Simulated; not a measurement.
# Na: computed property card

Na:
```
CELL_PARAMETERS angstrom
     -2.08567     2.08567     2.08567
      2.08567    -2.08567     2.08567
      2.08567     2.08567    -2.08567
ATOMIC_POSITIONS crystal
  Na 0.00000 0.00000 0.00000
```

Space group Im-3m (No. 229), bcc (W type); conventional cell a = b = c = 4.171 Å, α = β = γ = 90.00°.

Method: the unnamed program at the PBEsol level (PAW). Structure relaxed to zero pressure with the same functional. Other levels are named where they apply.

**Cell and energy**

```json
{
 "volume_per_atom": "36.29 Å³",
 "density": "1.05 g/cm³"
}
```

**Electronic structure**

```json
{
 "electronic_character": "metallic (no gap)",
 "Density of states at the Fermi level": "0.47 states/eV per atom (mean over ±0.08 eV)"
}
```

**Mechanics**

```json
{
 "Bulk modulus (Birch–Murnaghan fit)": "7.9 GPa",
 "Pressure derivative B′": "3.7",
 "Elastic constants (relaxed ions, GPa)": "C11 = 8.8, C12 = 7.4, C44 = 6.4",
 "mechanical_stability": "stable (all eigenvalues of C positive)",
 "hill_bulk_and_shear_moduli": "7.9 and 2.8 GPa",
 "Young's modulus": "7.6 GPa",
 "Poisson's ratio": "0.34",
 "debye_temperature_from_the_elastic_constants": "165 K"
}
```

**Phonons**

```json
{
 "dynamical_stability_on_the_path": "stable (no imaginary branch)",
 "zero_point_energy": "16.3 meV/atom",
 "Vibrational entropy at 300 K": "48.8 J/(K·mol of atoms)"
}
```

Measured values beside these (the calculation is for a static lattice, so differences also hold thermal and zero-point effects unless the basis says static lattice):

| quantity | measured | PBEsol | basis and source |
|---|---|---|---|
| a (Å) | 4.214 | 4.171 | static lattice; 0 K; static lattice: zero-point anharmonic expansion removed; as given in Daniel Mejia-Rodriguez, S. B. Trickey, Physical review. B. (2018), arXiv:1807.09216 |
| B₀ (GPa) | 7.9 | 7.9 | static lattice; 0 K; 0 K value with the zero-point phonon effect removed; as given in Daniel Mejia-Rodriguez, S. B. Trickey, Physical review. B. (2018), arXiv:1807.09216 |
| C11 (GPa) | 8.2 | 8.8 | temperature not stated; as given in arXiv:1601.06701 |
| C12 (GPa) | 6.7 | 7.4 | temperature not stated; as given in arXiv:1601.06701 |
| C44 (GPa) | 5.5 | 6.4 | temperature not stated; as given in arXiv:1601.06701 |

Symmetry was held in the PBEsol relaxation. As this level gives no gap, shear constants depend on the k-mesh and smearing (Fermi–Dirac, 0.1 eV here). As this level gives no gap, phonon frequencies hold no LO–TO term and depend on the k-mesh and smearing (Fermi–Dirac, 0.1 eV here).

Potentials: the earlier of the program's two PAW sets. The files were generated under PBE; for other functionals the program regenerates the frozen cores, and for LDA and PBEsol the local potential too.
